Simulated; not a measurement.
# CH2 (triplet): the correlation ladder, 6-31G*, part 2 of 2

Gaussian basis; 6-31G*, core rule «outside noble gas», up to 1 orbitals frozen. The steps go on from the part before.

### Step 10. CCSDTQ on ROHF

in.yaml reads:

```yaml
crystal:
  periodic: [false, false, false]
  atoms:
    - {symbol: C, position_ang: [0.000000, 0.000000, 0.063455]}
    - {symbol: H, position_ang: [0.000000, 0.982622, -0.378068]}
    - {symbol: H, position_ang: [0.000000, -0.982622, -0.378068]}
basis:
  gaussian: {orbitals: "6-31G*"}
magnetization: {spin_polarized: false, initial_magnetization: 2}
correlation: {method: ccsdtq, electrons: outside_noble_gas}
```

Started as:

```sh
> dft run in.yaml --threads 1 --pin off --events-out ev --progress --plain --max-ram 4160MiB --backend cpu
```

Log (excerpt; [...] marks lines left out):

```text
Functional definition: HF
  name "HF"
  cite "Fock, Z. Phys. 61, 126 (1930) doi:10.1007/BF01340294"
  parent pbe
[...]
334 factors; integrals over basis functions are off by at most 3.5e-8 eV
[...]
mean field -1058.96690559 eV, -38.9163159867 hartree, gradient 5.4e-6 eV, S^2 2.000000; 0 other end points of the search recorded, 0 dependent functions left out
1 core orbitals not correlated: weight in the atoms' cores, before any rotation towards them, 1.000 or more for the frozen orbitals, at most 0.000 for the correlated occupied ones
reference -1058.96690559 eV, -38.9163159867 hartree; 4, 2 occupied and 14, 16 virtual orbitals, 334 factors
second order -2.27562600 eV of doubles, -0.07422123 eV of singles
cycle   1  -2.71930315 eV  change   -3.7e-1 eV  update   4.1e-2
[...]
cycle  12  -2.90241086 eV  change    2.6e-7 eV  update   3.1e-7
Total energy: -1061.86931644 eV, -39.0229776184 hartree
```

Wall time 8 s (1 thread of AMD EPYC 7R13, shared host).

From the report: correlation -2.9024 eV; T1 0.020; largest double amplitude 0.04.

### Step 11. CCSDTQ on UHF

Edit in.yaml of step 10 so:

```diff
@@ -8,3 +8,3 @@
   gaussian: {orbitals: "6-31G*"}
-magnetization: {spin_polarized: false, initial_magnetization: 2}
+magnetization: {spin_polarized: true, initial_magnetization: 2}
 correlation: {method: ccsdtq, electrons: outside_noble_gas}
```

Launched as before.

Log (excerpt; [...] marks lines left out):

```text
Functional definition: HF
  name "HF"
  cite "Fock, Z. Phys. 61, 126 (1930) doi:10.1007/BF01340294"
  parent pbe
[...]
334 factors; integrals over basis functions are off by at most 3.5e-8 eV
[...]
mean field -1059.10589751 eV, -38.9214238458 hartree, gradient 1.7e-6 eV, S^2 2.015401; 0 other end points of the search recorded, 0 dependent functions left out
1 core orbitals not correlated: weight in the atoms' cores, before any rotation towards them, 1.000 or more for the frozen orbitals, at most 0.000 for the correlated occupied ones
reference -1059.10589751 eV, -38.9214238458 hartree; 4, 2 occupied and 14, 16 virtual orbitals, 334 factors
second order -2.23031153 eV of doubles, -0.00000000 eV of singles
cycle   1  -2.58236645 eV  change   -3.5e-1 eV  update   3.9e-2
[...]
cycle  12  -2.76465020 eV  change    3.6e-7 eV  update   3.4e-7
Total energy: -1061.87054771 eV, -39.0230228665 hartree
```

Run time: 8 s. Hardware: 1 thread of AMD EPYC 7R13, shared host.

From the report: ⟨S²⟩ of the determinant 2.015 (pure triplet: 2.00); correlation -2.7647 eV; T1 0.009; largest double amplitude 0.04.

### Step 12. CASSCF and MRCISD+Q, 6 electrons in 6 orbitals

in.yaml reads:

```yaml
crystal:
  periodic: [false, false, false]
  atoms:
    - {symbol: C, position_ang: [0.000000, 0.000000, 0.063455]}
    - {symbol: H, position_ang: [0.000000, 0.982622, -0.378068]}
    - {symbol: H, position_ang: [0.000000, -0.982622, -0.378068]}
basis:
  gaussian: {orbitals: "6-31G*"}
magnetization: {spin_polarized: false, initial_magnetization: 2}
correlation: {method: fic_mrcisd_q, electrons: outside_noble_gas, active_space: {window: {electrons: 6, orbitals: 6}, shells: [{species: C, l: s, shell: 2}, {species: C, l: p, shell: 2}, {species: H, l: s, shell: 1}]}}
```

The command is unchanged.

Log (excerpt; [...] marks lines left out):

```text
Functional definition: HF
  name "HF"
  cite "Fock, Z. Phys. 61, 126 (1930) doi:10.1007/BF01340294"
  parent pbe
[...]
334 factors; integrals over basis functions are off by at most 3.5e-8 eV
[...]
mean field -1058.96690559 eV, -38.9163159867 hartree, gradient 5.4e-6 eV, S^2 2.000000; 0 other end points of the search recorded, 0 dependent functions left out
reference -1058.96690559 eV, -38.9163159867 hartree; 5, 3 occupied and 14, 16 virtual orbitals, 334 factors
state -1060.02903031 eV, -38.9553483505 hartree
contracted CI cycle   1: correlation 0.00000000 eV, 0.0000000000 hartree, residual 1.22e1 eV
contracted CI cycle   2: correlation -1.72021240 eV, -0.0632166399 hartree, residual 2.29e0 eV
contracted CI cycle   3: correlation -1.78343705 eV, -0.0655401027 hartree, residual 4.57e-1 eV
contracted CI cycle   4: correlation -1.78620714 eV, -0.0656419016 hartree, residual 1.04e-1 eV
contracted CI cycle   5: correlation -1.78632538 eV, -0.0656462470 hartree, residual 2.12e-2 eV
contracted CI cycle   6: correlation -1.78633047 eV, -0.0656464338 hartree, residual 4.30e-3 eV
contracted CI cycle   7: correlation -1.78633067 eV, -0.0656464412 hartree, residual 8.45e-4 eV
state -1060.02903031 eV, -38.9553483505 hartree; corrected -1061.85964087 eV, -39.0226220477 hartree
Total energy: -1061.85964087 eV, -39.0226220477 hartree
Checks for a lower state left out: starts, orbital_swaps
```

It took 0.58 s on 1 thread of AMD EPYC 7R13, shared host.

From the report: 104 determinants; active occupations 1.98, 1.98, 1.00, 1.00, 0.02, 0.02.

### Step 13. CASSCF and NEVPT4(SD), 6 electrons in 6 orbitals

in.yaml reads:

```yaml
crystal:
  periodic: [false, false, false]
  atoms:
    - {symbol: C, position_ang: [0.000000, 0.000000, 0.063455]}
    - {symbol: H, position_ang: [0.000000, 0.982622, -0.378068]}
    - {symbol: H, position_ang: [0.000000, -0.982622, -0.378068]}
basis:
  gaussian: {orbitals: "6-31G*"}
magnetization: {spin_polarized: false, initial_magnetization: 2}
correlation: {method: fic_nevpt4_sd, electrons: outside_noble_gas, active_space: {window: {electrons: 6, orbitals: 6}, shells: [{species: C, l: s, shell: 2}, {species: C, l: p, shell: 2}, {species: H, l: s, shell: 1}]}}
```

Launched as before.

Log:

```text
Functional definition: HF
  name "HF"
  cite "Fock, Z. Phys. 61, 126 (1930) doi:10.1007/BF01340294"
  parent pbe
  exchange = exact_x
  correlation = 0
334 factors; integrals over basis functions are off by at most 3.5e-8 eV
mean field evaluation 1: about -1058.3662 eV, gradient 9.9e0 eV
mean field evaluation 2: about -1058.3666 eV, gradient 9.9e0 eV
mean field evaluation 4: about -1058.9635 eV, gradient 5.0e-1 eV
mean field evaluation 8: about -1058.9669 eV, gradient 5.8e-4 eV
mean field -1058.96690559 eV, -38.9163159867 hartree, gradient 5.4e-6 eV, S^2 2.000000; 0 other end points of the search recorded, 0 dependent functions left out
reference -1058.96690559 eV, -38.9163159867 hartree; 5, 3 occupied and 14, 16 virtual orbitals, 334 factors
state -1060.02903031 eV, -38.9553483505 hartree
state -1060.02903031 eV, -38.9553483505 hartree; corrected -1061.82112156 eV, -39.0212064890 hartree
Total energy: -1061.82112156 eV, -39.0212064890 hartree
Checks for a lower state left out: starts, orbital_swaps
```

It took 0.49 s on 1 thread of AMD EPYC 7R13, shared host.

From the report: 104 determinants; active occupations 1.98, 1.98, 1.00, 1.00, 0.02, 0.02.

### Step 14. CASSCF and NEVPT2, 6 electrons in 6 orbitals

in.yaml reads:

```yaml
crystal:
  periodic: [false, false, false]
  atoms:
    - {symbol: C, position_ang: [0.000000, 0.000000, 0.063455]}
    - {symbol: H, position_ang: [0.000000, 0.982622, -0.378068]}
    - {symbol: H, position_ang: [0.000000, -0.982622, -0.378068]}
basis:
  gaussian: {orbitals: "6-31G*"}
magnetization: {spin_polarized: false, initial_magnetization: 2}
correlation: {method: sc_nevpt2, electrons: outside_noble_gas, active_space: {window: {electrons: 6, orbitals: 6}, shells: [{species: C, l: s, shell: 2}, {species: C, l: p, shell: 2}, {species: H, l: s, shell: 1}]}}
```

The command is unchanged.

Log:

```text
Functional definition: HF
  name "HF"
  cite "Fock, Z. Phys. 61, 126 (1930) doi:10.1007/BF01340294"
  parent pbe
  exchange = exact_x
  correlation = 0
334 factors; integrals over basis functions are off by at most 3.5e-8 eV
mean field evaluation 1: about -1058.3662 eV, gradient 9.9e0 eV
mean field evaluation 2: about -1058.3666 eV, gradient 9.9e0 eV
mean field evaluation 4: about -1058.9635 eV, gradient 5.0e-1 eV
mean field evaluation 8: about -1058.9669 eV, gradient 5.8e-4 eV
mean field -1058.96690559 eV, -38.9163159867 hartree, gradient 5.4e-6 eV, S^2 2.000000; 0 other end points of the search recorded, 0 dependent functions left out
reference -1058.96690559 eV, -38.9163159867 hartree; 5, 3 occupied and 14, 16 virtual orbitals, 334 factors
state -1060.02903031 eV, -38.9553483505 hartree
state -1060.02903031 eV, -38.9553483505 hartree; corrected -1061.48396973 eV, -39.0088163878 hartree
Total energy: -1061.48396973 eV, -39.0088163878 hartree
Checks for a lower state left out: starts, orbital_swaps
```

Run time: 0.21 s. Hardware: 1 thread of AMD EPYC 7R13, shared host.

From the report: 104 determinants; active occupations 1.98, 1.98, 1.00, 1.00, 0.02, 0.02.

### Step 15. Full CI

in.yaml reads:

```yaml
crystal:
  periodic: [false, false, false]
  atoms:
    - {symbol: C, position_ang: [0.000000, 0.000000, 0.063455]}
    - {symbol: H, position_ang: [0.000000, 0.982622, -0.378068]}
    - {symbol: H, position_ang: [0.000000, -0.982622, -0.378068]}
basis:
  gaussian: {orbitals: "6-31G*"}
magnetization: {spin_polarized: false, initial_magnetization: 2}
correlation: {method: fci, electrons: outside_noble_gas}
```

Launched as before.

Log:

```text
Functional definition: HF
  name "HF"
  cite "Fock, Z. Phys. 61, 126 (1930) doi:10.1007/BF01340294"
  parent pbe
  exchange = exact_x
  correlation = 0
334 factors; integrals over basis functions are off by at most 3.5e-8 eV
mean field evaluation 1: about -1058.3662 eV, gradient 9.9e0 eV
mean field evaluation 2: about -1058.3666 eV, gradient 9.9e0 eV
mean field evaluation 4: about -1058.9635 eV, gradient 5.0e-1 eV
mean field evaluation 8: about -1058.9669 eV, gradient 5.8e-4 eV
mean field -1058.96690559 eV, -38.9163159867 hartree, gradient 5.4e-6 eV, S^2 2.000000; 0 other end points of the search recorded, 0 dependent functions left out
mean field evaluation 16: about -1059.1035 eV, gradient 3.8e-1 eV
1 core orbitals not correlated: weight in the atoms' cores, before any rotation towards them, 1.000 or more for the frozen orbitals, at most 0.000 for the correlated occupied ones
reference -1058.96690559 eV, -38.9163159867 hartree; 4, 2 occupied and 14, 16 virtual orbitals, 334 factors
state -1061.86905930 eV, -39.0229681687 hartree
Total energy: -1061.86905930 eV, -39.0229681687 hartree
```

Wall time 0.67 s (1 thread of AMD EPYC 7R13, shared host).

From the report: 164,864 determinants, symmetry B1.

### Step 16. Natural occupations

Natural occupations of the FCI state about the gap (report; correlated orbitals 1 to 10): 1.968, 1.964, 0.993, 0.992, 0.025, 0.021, 0.007, 0.006, 0.006, 0.005. The count of effectively unpaired electrons, Σ n²(2 − n)², is 2.01; a single determinant of this spin has 2.

### Step 17. Misses and costs

The yardstick is full CI for this spin, exact in this basis with these frozen cores. Rows without a time come out of other runs: HF, MP2 and CCSD of CCSD(T), CCSDT of CCSDT(Q), CASSCF and MRCISD of the multireference runs.

Differences are taken before rounding.

```csv
method,energy from the lowest RHF (meV),from FCI (meV),time
RHF,0.0,+2902.1,
UHF,-139.0,+2763.2,
RMP2,-2349.8,+552.3,
UMP2,-2369.3,+532.9,
CISD,-2798.4,+103.7,0.39 s
RCCSD,-2852.7,+49.5,
UCCSD,-2854.8,+47.4,
RCCSD(T),-2892.4,+9.8,0.27 s
UCCSD(T),-2893.6,+8.6,0.27 s
BCCD(T),-2892.2,+9.9,0.37 s
RCCSDT,-2900.9,+1.3,
UCCSDT,-2902.2,0.0,
CISDTQ,-2901.2,+0.9,0.67 s
RCCSDT(Q),-2902.2,-0.1,1.8 s
UCCSDT(Q),-2903.5,-1.3,1.6 s
RCCSDTQ,-2902.4,-0.3,8 s
UCCSDTQ,-2903.6,-1.5,8 s
CASSCF valence,-1062.1,+1840.0,
NEVPT2 valence,-2517.1,+385.1,0.21 s
NEVPT4(SD) valence,-2854.2,+47.9,0.49 s
MRCISD valence,-2848.4,+53.7,
MRCISD+Q valence,-2892.7,+9.4,0.58 s
FCI,-2902.1,0,0.67 s
```

Among the levels timed on like hardware and quicker than the yardstick, those that no quicker one beats, quickest first: NEVPT2 valence (0.21 s, +385.1 meV); UCCSD(T) (0.27 s, +8.6 meV). Runs this short are mostly start-up, so their order is noise.

### Step 18. What came out

What follows sums up all 2 parts.

| quantity | value |
| --- | --- |
| FCI below the RHF energy | -2.9021 eV |
| RMP2 from FCI | +552.3 meV |
| UMP2 from FCI | +532.9 meV |
| RCCSD from FCI | +49.5 meV |
| RCCSD(T) from FCI | +9.8 meV |
| UCCSD(T) from FCI | +8.6 meV |
| RCCSDT(Q) from FCI | -0.1 meV |
| UCCSDT(Q) from FCI | -1.3 meV |
| NEVPT2 valence from FCI | +385.1 meV |
| NEVPT4(SD) valence from FCI | +47.9 meV |
| MRCISD+Q valence from FCI | +9.4 meV |
| levels within 1 kcal/mol (43 meV) | RCCSD(T), UCCSD(T), BCCD(T), RCCSDT, UCCSDT, CISDTQ, RCCSDT(Q), UCCSDT(Q), RCCSDTQ, UCCSDTQ, MRCISD+Q valence |
| T1 diagnostic | 0.020 |
| effectively unpaired electrons | 2.01 |

In words: RCCSD(T) lands +9.8 meV from the yardstick (0.3 % of the correlation energy). One determinant dominates. Of the multireference levels listed MRCISD+Q valence comes nearest in total energy (+9.4 meV), which doesn't show that its space is the better one. These misses are within one basis, not against nature; the frozen cores of restricted and unrestricted runs differ, which can shift their rows.
